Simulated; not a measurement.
# C2H4OS: a spread of methods and bases, part 2 of 2

Gaussian basis; the settings change from run to run. The steps go on from the part before.

## Step 7: PBE0-DH/def2-SVPD

This run has multiplicity 3, finite nuclei.

in.yaml reads:

```yaml
crystal:
  periodic: [false, false, false]
  atoms:
    - {symbol: C, position_ang: [-0.497260, 1.057274, -0.170431]}
    - {symbol: S, position_ang: [0.479905, 0.191516, 1.061442]}
    - {symbol: C, position_ang: [0.676222, -1.345928, 0.247041]}
    - {symbol: O, position_ang: [0.234869, -1.626242, -0.832433]}
    - {symbol: H, position_ang: [0.054952, 1.125107, -1.106281]}
    - {symbol: H, position_ang: [-0.690586, 2.054435, 0.222753]}
    - {symbol: H, position_ang: [-1.436709, 0.533498, -0.339117]}
    - {symbol: H, position_ang: [1.270907, -2.046858, 0.861326]}
basis:
  gaussian: {orbitals: def2-SVPD, nuclear_model: gaussian}
magnetization: {spin_polarized: true, initial_magnetization: 2}
hamiltonian: {xc: {name: PBE0-DH}}
output: {forces: true}
```

On the command line:

```bash
dft run in.yaml --threads 2 --pin off --events-out ev --progress --plain --max-ram 4352MiB
```

What it wrote (excerpt; [...] marks lines left out):

```text
Functional definition: PBE0-DH
  name "PBE0-DH"
  cite "Brémond & Adamo, J. Chem. Phys. 135, 024106 (2011) doi:10.1063/1.3604569"
  cite "Perdew, Burke & Ernzerhof, Phys. Rev. Lett. 77, 3865 (1996) doi:10.1103/PhysRevLett.77.3865"
[...]
1188 factors; integrals over basis functions are off by at most 1.2e-3 eV
[...]
mean field -14999.21867478 eV, -551.2111194627 hartree, gradient 5.0e-6 eV, S^2 2.013793; 3 other end points of the search recorded, 0 dependent functions left out
8 core orbitals not correlated: weight in the atoms' cores, before any rotation towards them, 1.000 or more for the frozen orbitals, at most 0.000 for the correlated occupied ones
reference -14999.21870150 eV, -551.2111204444 hartree; 13, 11 occupied and 101, 103 virtual orbitals, 1188 factors
second order -19.44689878 eV of doubles, -0.00000000 eV of singles
[...]
Total energy: -15001.64956384 eV, -551.3004529880 hartree
Atom 0 at    -0.497260     1.057274    -0.170431 Å, force     0.065711    -0.103634     0.050296 eV/Å
Atom 1 at     0.479905     0.191516     1.061442 Å, force    -0.199990     0.579241     0.058569 eV/Å
Atom 2 at     0.676222    -1.345928     0.247041 Å, force     3.093472     0.782579     6.646250 eV/Å
Atom 3 at     0.234869    -1.626242    -0.832433 Å, force    -2.578429    -1.491908    -6.192855 eV/Å
Atom 4 at     0.054952     1.125107    -1.106281 Å, force     0.066284     0.128040    -0.169397 eV/Å
Atom 5 at    -0.690586     2.054435     0.222753 Å, force    -0.025342     0.120754     0.043515 eV/Å
Atom 6 at    -1.436709     0.533498    -0.339117 Å, force    -0.220570     0.013120    -0.022424 eV/Å
Atom 7 at     1.270907    -2.046858     0.861326 Å, force    -0.201138    -0.028191    -0.413954 eV/Å
Dipole moment:    -0.064800     0.165096     0.002075 e Å
```

Run time: 19 s. Hardware: 2 threads of Arm Neoverse V1, shared host; peak memory 0.76 GiB.

Largest force 7.373 eV/Å, dipole 0.85 D, ⟨S²⟩ 2.014.

## Step 8: PBE-QIDH/6-31++G**

Set apart from the defaults: high accuracy.

in.yaml: that of step 7 with these lines changed.

```diff
@@ -12,5 +12,5 @@
 basis:
-  gaussian: {orbitals: def2-SVPD, nuclear_model: gaussian}
-magnetization: {spin_polarized: true, initial_magnetization: 2}
-hamiltonian: {xc: {name: PBE0-DH}}
+  gaussian: {orbitals: "6-31++G**"}
+hamiltonian: {xc: {name: PBE-QIDH}}
+accuracy: high
 output: {forces: true}
```

Launched as before.

What it wrote (excerpt; [...] marks lines left out):

```text
Functional definition: PBE-QIDH
  name "PBE-QIDH"
  cite "Brémond, Sancho-García, Pérez-Jiménez & Adamo, J. Chem. Phys. 141, 031101 (2014) doi:10.1063/1.4890314"
  cite "Perdew, Burke & Ernzerhof, Phys. Rev. Lett. 77, 3865 (1996) doi:10.1103/PhysRevLett.77.3865"
[...]
2215 factors; integrals over basis functions are off by at most 3.7e-9 eV
[...]
mean field -15002.11366234 eV, -551.3175082933 hartree, gradient 5.3e-8 eV, S^2 0.000000; 0 other end points of the search recorded, 0 dependent functions left out
8 core orbitals not correlated: weight in the atoms' cores, before any rotation towards them, 1.000 or more for the frozen orbitals, at most 0.000 for the correlated occupied ones
reference -15002.11366468 eV, -551.3175083792 hartree; 12, 12 occupied and 84, 84 virtual orbitals, 2215 factors
second order -18.35688357 eV of doubles, -0.00000000 eV of singles
[...]
Total energy: -15008.23262587 eV, -551.5423760554 hartree
Atom 0 at    -0.497260     1.057274    -0.170431 Å, force    -0.054023     0.013464    -0.094121 eV/Å
Atom 1 at     0.479905     0.191516     1.061442 Å, force     0.026571    -0.011190     0.042970 eV/Å
Atom 2 at     0.676222    -1.345928     0.247041 Å, force     0.393036     0.041397     0.799201 eV/Å
Atom 3 at     0.234869    -1.626242    -0.832433 Å, force    -0.270724    -0.139059    -0.636483 eV/Å
Atom 4 at     0.054952     1.125107    -1.106281 Å, force    -0.089772     0.014039     0.101004 eV/Å
Atom 5 at    -0.690586     2.054435     0.222753 Å, force     0.013410    -0.123814    -0.069658 eV/Å
Atom 6 at    -1.436709     0.533498    -0.339117 Å, force     0.101892     0.090014     0.002392 eV/Å
Atom 7 at     1.270907    -2.046858     0.861326 Å, force    -0.120389     0.115149    -0.145306 eV/Å
Dipole moment:    -0.008853     0.278482     0.199648 e Å
```

Run time: 18 s. Hardware: 2 threads of Arm Neoverse V1, shared host; peak memory 0.51 GiB.

Largest force 0.892 eV/Å, dipole 1.65 D.

## Step 9: PBE-QIDH/6-31++G**

in.yaml: that of step 8 with these lines changed.

```diff
@@ -14,3 +14,2 @@
 hamiltonian: {xc: {name: PBE-QIDH}}
-accuracy: high
 output: {forces: true}
```

Launched as before.

What it wrote (excerpt; [...] marks lines left out):

```text
Functional definition: PBE-QIDH
  name "PBE-QIDH"
  cite "Brémond, Sancho-García, Pérez-Jiménez & Adamo, J. Chem. Phys. 141, 031101 (2014) doi:10.1063/1.4890314"
  cite "Perdew, Burke & Ernzerhof, Phys. Rev. Lett. 77, 3865 (1996) doi:10.1103/PhysRevLett.77.3865"
[...]
931 factors; integrals over basis functions are off by at most 1.2e-3 eV
[...]
mean field -15002.11354985 eV, -551.3175041591 hartree, gradient 9.3e-6 eV, S^2 0.000000; 0 other end points of the search recorded, 0 dependent functions left out
8 core orbitals not correlated: weight in the atoms' cores, before any rotation towards them, 1.000 or more for the frozen orbitals, at most 0.000 for the correlated occupied ones
reference -15002.11357575 eV, -551.3175051110 hartree; 12, 12 occupied and 84, 84 virtual orbitals, 931 factors
second order -18.35679314 eV of doubles, -0.00000000 eV of singles
[...]
Total energy: -15008.23250680 eV, -551.5423716795 hartree
Atom 0 at    -0.497260     1.057274    -0.170431 Å, force    -0.054072     0.013535    -0.094161 eV/Å
Atom 1 at     0.479905     0.191516     1.061442 Å, force     0.026644    -0.011380     0.042966 eV/Å
Atom 2 at     0.676222    -1.345928     0.247041 Å, force     0.393058     0.041605     0.799405 eV/Å
Atom 3 at     0.234869    -1.626242    -0.832433 Å, force    -0.270754    -0.139174    -0.636626 eV/Å
Atom 4 at     0.054952     1.125107    -1.106281 Å, force    -0.089790     0.014040     0.101032 eV/Å
Atom 5 at    -0.690586     2.054435     0.222753 Å, force     0.013400    -0.123820    -0.069683 eV/Å
Atom 6 at    -1.436709     0.533498    -0.339117 Å, force     0.101918     0.090032     0.002395 eV/Å
Atom 7 at     1.270907    -2.046858     0.861326 Å, force    -0.120404     0.115162    -0.145327 eV/Å
Dipole moment:    -0.008855     0.278483     0.199646 e Å
```

Wall time 6 s (2 threads of Arm Neoverse V1, shared host).

Largest force 0.892 eV/Å, dipole 1.65 D.

## Step 10: r2SCAN50/def2-SVP


in.yaml reads:

```yaml
crystal:
  periodic: [false, false, false]
  atoms:
    - {symbol: C, position_ang: [-0.498627, 1.027538, -0.226545]}
    - {symbol: S, position_ang: [0.379006, 0.155462, 0.992674]}
    - {symbol: C, position_ang: [0.676178, -1.354890, 0.268328]}
    - {symbol: O, position_ang: [0.280928, -1.652926, -0.904683]}
    - {symbol: H, position_ang: [0.076326, 1.136843, -1.080753]}
    - {symbol: H, position_ang: [-0.761543, 2.063646, 0.210300]}
    - {symbol: H, position_ang: [-1.435177, 0.553575, -0.318285]}
    - {symbol: H, position_ang: [1.300864, -2.072264, 0.852690]}
basis:
  gaussian: {orbitals: def2-SVP, fitting: {mean_field: def2-universal-jkfit}}
hamiltonian: {xc: {name: r2SCAN50}, dispersion: d3bjatm}
output: {forces: true}
```

Same command.

What it wrote (excerpt; [...] marks lines left out):

```text
Functional definition: r2SCAN50
  name "r2SCAN50"
  cite "Bursch, Neugebauer, Ehlert & Grimme, J. Chem. Phys. 156, 134105 (2022) doi:10.1063/5.0086040"
  cite "Furness, Kaplan, Ning, Perdew & Sun, J. Phys. Chem. Lett. 11, 8208 (2020) doi:10.1021/acs.jpclett.0c02405"
  cite "Furness, Kaplan, Ning, Perdew & Sun, J. Phys. Chem. Lett. 11, 9248 (2020) doi:10.1021/acs.jpclett.0c03077"
  parent r2scan
[...]
427 factors; integrals over basis functions are off by at most 2.8e-1 eV
[...]
mean field -15009.87717432 eV, -551.6028120960 hartree, gradient 3.4e-5 eV, S^2 0.000000; 0 other end points of the search recorded, 0 dependent functions left out
[...]
reference -15009.87717849 eV, -551.6028122494 hartree; 20, 20 occupied and 60, 60 virtual orbitals, 427 factors
Total energy: -15009.92956670 eV, -551.6047374806 hartree
Atom 0 at    -0.498627     1.027538    -0.226545 Å, force    -1.339956     2.452988     2.429442 eV/Å
Atom 1 at     0.379006     0.155462     0.992674 Å, force     1.017862    -0.066380     1.874363 eV/Å
Atom 2 at     0.676178    -1.354890     0.268328 Å, force    -1.497876    -1.860496    -5.986145 eV/Å
Atom 3 at     0.280928    -1.652926    -0.904683 Å, force     1.762193     1.246294     5.373204 eV/Å
Atom 4 at     0.076326     1.136843    -1.080753 Å, force     0.829056     0.088250    -2.054451 eV/Å
Atom 5 at    -0.761543     2.063646     0.210300 Å, force     0.793179    -1.672720    -0.640517 eV/Å
Atom 6 at    -1.435177     0.553575    -0.318285 Å, force    -1.116543    -0.697211    -0.937788 eV/Å
Atom 7 at     1.300864    -2.072264     0.852690 Å, force    -0.447914     0.509276    -0.058109 eV/Å
Dipole moment:    -0.020515     0.361737     0.294180 e Å
```

Run time: 1.9 s. Hardware: 2 threads of Arm Neoverse V1, shared host.

Largest force 6.445 eV/Å, dipole 2.24 D.

## Step 11: All runs side by side

| level | charge | multiplicity | geometry | functions | energy (eV) | time |
| --- | --- | --- | --- | --- | --- | --- |
| PBE-QIDH/6-31G* | 0 | 1 | scaled | 72 | -15004.996 | 1.1 s |
| PBE-QIDH/6-31G* | -1 | 2 | relaxed | 72 | -15005.490 | 1.6 s |
| RPA/aug-cc-pVTZ | 0 | 1 | relaxed | 280 | -15004.793 | 9.5 s |
| LC-wPBE/aug-cc-pVTZ | 0 | 1 | relaxed | 280 | -15017.762 | 5.5 s |
| PBE0/def2-SVPD | 0 | 1 | relaxed | 122 | -15006.970 | 2.2 s |
| PBE0-DH/def2-SVPD | 0 | 3 | relaxed | 122 | -15001.650 | 19 s |
| PBE-QIDH/6-31++G** | 0 | 1 | relaxed | 104 | -15008.233 | 18 s |
| PBE-QIDH/6-31++G** | 0 | 1 | relaxed | 104 | -15008.233 | 6 s |
| r2SCAN50/def2-SVP | 0 | 1 | shaken | 80 | -15009.930 | 1.9 s |

## Step 12: Outcome

What follows sums up all 2 parts.

```
                                         quantity                    value
                                             runs                        9
                                         quickest   PBE-QIDH/6-31G*, 1.1 s
                                          slowest  PBE0-DH/def2-SVPD, 19 s
spread of total energies, same state and geometry                  13.0 eV
                  dipole, same state and geometry           1.65 to 1.73 D
```

**Reading.** PBE0-DH/def2-SVPD took 17 times as long as PBE-QIDH/6-31G*. The jobs differ in tasks and options as well as level. The totals spread over 13 eV; they can't be compared across methods or bases. At the PBE0-D4/def2-TZVP geometry and in the same state, runs without warnings or point charges leave forces up to 0.89 eV/Å (PBE-QIDH/6-31++G**), against 6.4 eV/Å where the atoms were moved. At that geometry and state the dipole changes by 5 % between the lowest and highest value.
